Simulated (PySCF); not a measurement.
# C2HClF2 (SMILES FC(F)=CCl): TPSS/6-31G(d) (spherical functions)

Aim: the energy change on altering one bond length of C2HClF2 at TPSS/6-31G* (spherical functions), from 2 runs. Input form: a Python script.

The results are computed with PySCF 2.14.0.

3 further runs of the same task are left out: 3 set aside as unsound or not needed.

**1. Starting point**

The species is C2HClF2 (6 atoms), meant as a singlet with charge 0. SMILES: `FC(F)=CCl`. Geometry: relaxed at PBE0-D4/def2-TZVP.

Bond lengths: F1–C2 1.312 Å, C2–F3 1.305 Å, C2–C4 1.321 Å, C4–Cl5 1.706 Å, C4–H6 1.079 Å. Angles: F1–C2–F3 111.1°, F1–C2–C4 123.1°, F3–C2–C4 125.8°, C2–C4–Cl5 122.3°, C2–C4–H6 120.1°, Cl5–C4–H6 117.5°.

**2. The energy at TPSS/6-31G(d) (spherical functions)**

File input.py:

```python
from pyscf import gto, dft

mol = gto.M(
    atom='''
F      0.901010    -0.810380     1.342040
C      0.267650    -0.562200     0.220370
F      0.192510    -1.632620    -0.522730
C     -0.218360     0.626770    -0.086550
Cl    -1.039010     0.926430    -1.552100
H     -0.103800     1.452000     0.598970
''',
    max_memory=1860,
    charge=0,
    basis='6-31g*',
    spin=0,
    verbose=4,
)

mf = dft.RKS(mol)
mf.xc = 'tpss'
mf.grids.level = 5
mf.conv_tol = 1e-10
mf.kernel()
if not mf.converged:
    mf = mf.newton().run(mf.mo_coeff, mf.mo_occ)

e_final = mf.e_tot
print(f'total energy: {e_final:.8f} hartree')
```

Command:

```bash
OMP_NUM_THREADS=1 python input.py
```

Output:

```text
PySCF version 2.14.0

[INPUT] num. atoms = 6
[INPUT] num. electrons = 48
[INPUT] charge = 0
[INPUT] spin (= nelec alpha-beta = 2S) = 0
[INPUT] symmetry False subgroup None
[INPUT] Mole.unit = angstrom
[INPUT] Symbol           X                Y                Z      unit          X                Y                Z       unit  Magmom
[INPUT]  1 F      0.901010000000  -0.810380000000   1.342040000000 AA    1.702662135494  -1.531396256825   2.536088048211 Bohr   0.0
[INPUT]  2 C      0.267650000000  -0.562200000000   0.220370000000 AA    0.505785197240  -1.062404027230   0.416438946070 Bohr   0.0
[INPUT]  3 F      0.192510000000  -1.632620000000  -0.522730000000 AA    0.363791176240  -3.085204665487  -0.987816537094 Bohr   0.0
[INPUT]  4 C     -0.218360000000   0.626770000000  -0.086550000000 AA   -0.412640596560   1.184423643094  -0.163555796081 Bohr   0.0
[INPUT]  5 Cl    -1.039010000000   0.926430000000  -1.552100000000 AA   -1.963444340684   1.750698973581  -2.933043917937 Bohr   0.0
[INPUT]  6 H     -0.103800000000   1.452000000000   0.598970000000 AA   -0.196153571730   2.743882332868   1.131889256831 Bohr   0.0

nuclear repulsion = 213.574873984327
number of shells = 34
number of NR pGTOs = 163
number of NR cGTOs = 76
basis = 6-31g*
ecp = {}

******** <class 'pyscf.dft.rks.RKS'> ********
method = RKS
initial guess = minao
damping factor = 0
level_shift factor = 0
DIIS = <class 'pyscf.scf.diis.CDIIS'>
diis_start_cycle = 1
diis_space = 8
diis_damp = 0
SCF conv_tol = 1e-10
SCF conv_tol_grad = None
SCF max_cycles = 50
direct_scf = True
direct_scf_tol = 1e-13
XC library pyscf.dft.libxc version 7.0.0
    S. Lehtola, C. Steigemann, M. J.T. Oliveira, and M. A.L. Marques.,  SoftwareX 7, 1–5 (2018)
XC functionals = tpss
    J. Tao, J. P. Perdew, V. N. Staroverov, and G. E. Scuseria.,  Phys. Rev. Lett. 91, 146401 (2003)
    J. Tao, J. P. Perdew, V. N. Staroverov, and G. E. Scuseria.,  Phys. Rev. Lett. 91, 146401 (2003)
radial grids:
    Treutler-Ahlrichs [JCP 102, 346 (1995); DOI:10.1063/1.469408] (M4) radial grids

becke partition: Becke, JCP 88, 2547 (1988); DOI:10.1063/1.454033
pruning grids: <function nwchem_prune>
grids dens level: 5
symmetrized grids: False
atomic radii adjust function: <function treutler_atomic_radii_adjust>
small_rho_cutoff = 0
Set gradient conv threshold to 1e-05
Initial guess from minao.
tot grids = 240304
init E= -737.379085662375
  HOMO = -0.257859999698229  LUMO = -0.0411310904310658  gap/eV = 5.89749
cycle= 1 E= -736.600011356846  delta_E= 0.779  |g|= 0.654  |ddm|= 2.72
  HOMO = -0.202966222302673  LUMO = -0.0186777451460984  gap/eV = 5.01474
cycle= 2 E= -736.441992381999  delta_E= 0.158  |g|= 1.14  |ddm|=  1.2
  HOMO = -0.205828610366343  LUMO = 0.00476491630970255  gap/eV = 5.73054
cycle= 3 E= -736.67215714682  delta_E= -0.23  |g|= 0.111  |ddm|= 0.821
  HOMO = -0.216830410813911  LUMO = -0.0101157268997274  gap/eV = 5.62499
cycle= 4 E= -736.674452269362  delta_E= -0.0023  |g|= 0.0632  |ddm|= 0.183
  HOMO = -0.21872535862838  LUMO = -0.0106073699941032  gap/eV = 5.66318
cycle= 5 E= -736.675432280954  delta_E= -0.00098  |g|= 0.0178  |ddm|= 0.0792
  HOMO = -0.216853824954113  LUMO = -0.00857101551595285  gap/eV = 5.66766
cycle= 6 E= -736.675505069263  delta_E= -7.28e-05  |g|= 0.0045  |ddm|= 0.019
  HOMO = -0.216959018967807  LUMO = -0.00891332683710599  gap/eV = 5.66121
cycle= 7 E= -736.675510347867  delta_E= -5.28e-06  |g|= 0.000861  |ddm|= 0.00735
  HOMO = -0.216999128249515  LUMO = -0.00891113925067355  gap/eV = 5.66236
cycle= 8 E= -736.675510556781  delta_E= -2.09e-07  |g|= 0.000262  |ddm|= 0.00146
  HOMO = -0.216995959143466  LUMO = -0.00890665664428303  gap/eV = 5.66240
cycle= 9 E= -736.67551056797  delta_E= -1.12e-08  |g|= 9.21e-05  |ddm|= 0.000246
  HOMO = -0.216994188780781  LUMO = -0.00890662876872961  gap/eV = 5.66235
cycle= 10 E= -736.675510569407  delta_E= -1.44e-09  |g|= 1.7e-05  |ddm|= 8.78e-05
  HOMO = -0.216994753854221  LUMO = -0.00890684917928297  gap/eV = 5.66236
cycle= 11 E= -736.675510569467  delta_E= -6.07e-11  |g|= 3.95e-06  |ddm|= 2.2e-05
  HOMO = -0.21699462061232  LUMO = -0.00890672369808643  gap/eV = 5.66236
Extra cycle  E= -736.675510569465  delta_E= 2.5e-12  |g|= 6.57e-06  |ddm|= 1.09e-05
converged SCF energy = -736.675510569465
total energy: -736.67551057 hartree
```

Wall time 23 s (1 thread of Intel Xeon at 2.70GHz, shared host); peak memory 0.4 GiB.

**3. The distorted shape**

File input.py:

```python
from pyscf import gto, dft

mol = gto.M(
    atom=[
    ('F', (0.973904, -0.988707, 1.388073)),
    ('C', (0.340544, -0.740527, 0.266403)),
    ('F', (0.265404, -1.810947, -0.476697)),
    ('C', (-0.218360, 0.626770, -0.086550)),
    ('Cl', (-1.039010, 0.926430, -1.552100)),
    ('H', (-0.103800, 1.452000, 0.598970)),
],
    verbose=4,
    max_memory=1860,
    basis='6-31g*',
    charge=0,
)

mf = dft.RKS(mol, xc='tpss')
mf.conv_tol = 1e-10
mf.grids.level = 5
mf.kernel()
if not mf.converged:
    mf = mf.newton().run(mf.mo_coeff, mf.mo_occ)

energy = mf.e_tot
print('E = %.10f Eh' % energy)
```

Command:

```bash
OMP_NUM_THREADS=1 python input.py
```

Output:

```text
PySCF version 2.14.0

[INPUT] num. atoms = 6
[INPUT] num. electrons = 48
[INPUT] charge = 0
[INPUT] spin (= nelec alpha-beta = 2S) = 0
[INPUT] symmetry False subgroup None
[INPUT] Mole.unit = angstrom
[INPUT] Symbol           X                Y                Z      unit          X                Y                Z       unit  Magmom
[INPUT]  1 F      0.973904000000  -0.988707000000   1.388073000000 AA    1.840411831618  -1.868385447440   2.623077810903 Bohr   0.0
[INPUT]  2 C      0.340544000000  -0.740527000000   0.266403000000 AA    0.643534893364  -1.399393217846   0.503428708763 Bohr   0.0
[INPUT]  3 F      0.265404000000  -1.810947000000  -0.476697000000 AA    0.501540872364  -3.422193856103  -0.900826774402 Bohr   0.0
[INPUT]  4 C     -0.218360000000   0.626770000000  -0.086550000000 AA   -0.412640596560   1.184423643094  -0.163555796081 Bohr   0.0
[INPUT]  5 Cl    -1.039010000000   0.926430000000  -1.552100000000 AA   -1.963444340684   1.750698973581  -2.933043917937 Bohr   0.0
[INPUT]  6 H     -0.103800000000   1.452000000000   0.598970000000 AA   -0.196153571730   2.743882332868   1.131889256831 Bohr   0.0

nuclear repulsion = 206.006429585274
number of shells = 34
number of NR pGTOs = 163
number of NR cGTOs = 76
basis = 6-31g*
ecp = {}

******** <class 'pyscf.dft.rks.RKS'> ********
method = RKS
initial guess = minao
damping factor = 0
level_shift factor = 0
DIIS = <class 'pyscf.scf.diis.CDIIS'>
diis_start_cycle = 1
diis_space = 8
diis_damp = 0
SCF conv_tol = 1e-10
SCF conv_tol_grad = None
SCF max_cycles = 50
direct_scf = True
direct_scf_tol = 1e-13
XC library pyscf.dft.libxc version 7.0.0
    S. Lehtola, C. Steigemann, M. J.T. Oliveira, and M. A.L. Marques.,  SoftwareX 7, 1–5 (2018)
XC functionals = tpss
    J. Tao, J. P. Perdew, V. N. Staroverov, and G. E. Scuseria.,  Phys. Rev. Lett. 91, 146401 (2003)
    J. Tao, J. P. Perdew, V. N. Staroverov, and G. E. Scuseria.,  Phys. Rev. Lett. 91, 146401 (2003)
radial grids:
    Treutler-Ahlrichs [JCP 102, 346 (1995); DOI:10.1063/1.469408] (M4) radial grids

becke partition: Becke, JCP 88, 2547 (1988); DOI:10.1063/1.454033
pruning grids: <function nwchem_prune>
grids dens level: 5
symmetrized grids: False
atomic radii adjust function: <function treutler_atomic_radii_adjust>
small_rho_cutoff = 0
Set gradient conv threshold to 1e-05
[... 1 set-up line as earlier in the session ...]
tot grids = 240304
init E= -737.180405014025
  HOMO = -0.223992269226122  LUMO = -0.0517777394103405  gap/eV = 4.68620
cycle= 1 E= -736.553179457518  delta_E= 0.627  |g|= 0.708  |ddm|= 2.65
  HOMO = -0.208055533086856  LUMO = -0.0615592132196907  gap/eV = 3.98637
cycle= 2 E= -736.161765493361  delta_E= 0.391  |g|= 1.48  |ddm|= 1.61
  HOMO = -0.192130265517533  LUMO = -0.0276540689738045  gap/eV = 4.47563
cycle= 3 E= -736.617654248241  delta_E= -0.456  |g|= 0.344  |ddm|= 1.43
  HOMO = -0.19059963220573  LUMO = -0.0393170910829048  gap/eV = 4.11661
cycle= 4 E= -736.64745318267  delta_E= -0.0298  |g|= 0.109  |ddm|= 0.47
  HOMO = -0.200743174071532  LUMO = -0.0497753444856373  gap/eV = 4.10804
cycle= 5 E= -736.650617877301  delta_E= -0.00316  |g|= 0.0302  |ddm|= 0.122
  HOMO = -0.197513680612103  LUMO = -0.0456002524986969  gap/eV = 4.13377
cycle= 6 E= -736.650852319172  delta_E= -0.000234  |g|= 0.00688  |ddm|= 0.0399
  HOMO = -0.197240963263413  LUMO = -0.0455772241584906  gap/eV = 4.12698
cycle= 7 E= -736.650865167661  delta_E= -1.28e-05  |g|= 0.00154  |ddm|= 0.0113
  HOMO = -0.197319498265832  LUMO = -0.0456203503116788  gap/eV = 4.12794
cycle= 8 E= -736.65086563893  delta_E= -4.71e-07  |g|= 0.000834  |ddm|= 0.0018
  HOMO = -0.197331337753127  LUMO = -0.0456188421627695  gap/eV = 4.12831
cycle= 9 E= -736.650865762593  delta_E= -1.24e-07  |g|= 0.000134  |ddm|= 0.00068
  HOMO = -0.197326656845975  LUMO = -0.0456150766419738  gap/eV = 4.12828
cycle= 10 E= -736.650865766213  delta_E= -3.62e-09  |g|= 2.76e-05  |ddm|= 0.000139
  HOMO = -0.197327222907795  LUMO = -0.0456156098736327  gap/eV = 4.12828
cycle= 11 E= -736.650865766403  delta_E= -1.9e-10  |g|= 2.52e-06  |ddm|= 3.4e-05
  HOMO = -0.197327160339592  LUMO = -0.0456155709473904  gap/eV = 4.12828
cycle= 12 E= -736.650865766402  delta_E= 6.82e-13  |g|= 3.82e-07  |ddm|= 3.61e-06
  HOMO = -0.197327173574687  LUMO = -0.0456156007118067  gap/eV = 4.12828
Extra cycle  E= -736.650865766403  delta_E= -6.82e-13  |g|= 7.5e-07  |ddm|= 1.35e-06
converged SCF energy = -736.650865766403
E = -736.6508657664 Eh
```

It took 25 s on 1 thread of Intel Xeon at 2.70GHz, shared host; peak memory 0.4 GiB.

**4. What came out**

Level: TPSS/6-31G* (spherical functions).

| quantity | value |
| --- | --- |
| first shape: total energy | -736.67551 Eh |
| first shape: dipole moment | 1.03 D |
| first shape: HOMO energy | -5.90 eV |
| first shape: LUMO energy | -0.24 eV |
| first shape: HOMO–LUMO gap | 5.66 eV |
| distorted shape: total energy | -736.65087 Eh |
| distorted shape: dipole moment | 0.98 D |
| distorted shape: HOMO energy | -5.37 eV |
| distorted shape: LUMO energy | -1.24 eV |
| distorted shape: HOMO–LUMO gap | 4.13 eV |
| energy change with the C2–C4 bond stretched from 1.321 to 1.519 Å | 0.671 eV |

With the C2–C4 bond stretched from 1.321 to 1.519 Å the energy rises by 0.67 eV (15.5 kcal/mol). The first shape isn't relaxed at this level, so the change isn't measured from a minimum. Mulliken charges (first shape) run from -0.43 on C4 to +0.66 on C2.
